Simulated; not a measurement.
fcc Rh, treated with PBEsol (plane waves, PAW).

Run with plane-wave cutoff 520 eV, 30×30×30 k mesh, Fermi–Dirac smearing 0.058 eV (set by the program), no spin polarisation, scalar-relativistic PAW data made under PBE.

The cell has the measured lattice: a = 3.803 Å, b = 3.803 Å, c = 3.803 Å, α = 90.00°, β = 90.00°, γ = 90.00°.

**Question.** What does this level give for the elastic constant C11, elastic constant C44, Young modulus and elastic constant C12?

**Answer.** 
- elastic constant C11 = 434 GPa
- elastic constant C44 = 196 GPa
- Young modulus = 408 GPa (polycrystal, Voigt–Reuss–Hill average)
- elastic constant C12 = 185 GPa

Measured, for comparison: elastic constant C11 413 GPa, elastic constant C44 184 GPa, elastic constant C12 194 GPa (temperature not stated, no zero-point or thermal correction; as tabulated in Mehl and Papaconstantopoulos (1996), arXiv:mtrl-th/9602003). Computed (rounded) less measured: elastic constant C11 +5 %, elastic constant C44 +7 %, elastic constant C12 -5 %.

Note: the cell isn't this level's own, so it is under about 5 GPa of tension, which shifts the elastic constants from those at this level's own, smaller lattice.

Elastic constants are with the ions relaxed.

The program is an electronic-structure code.
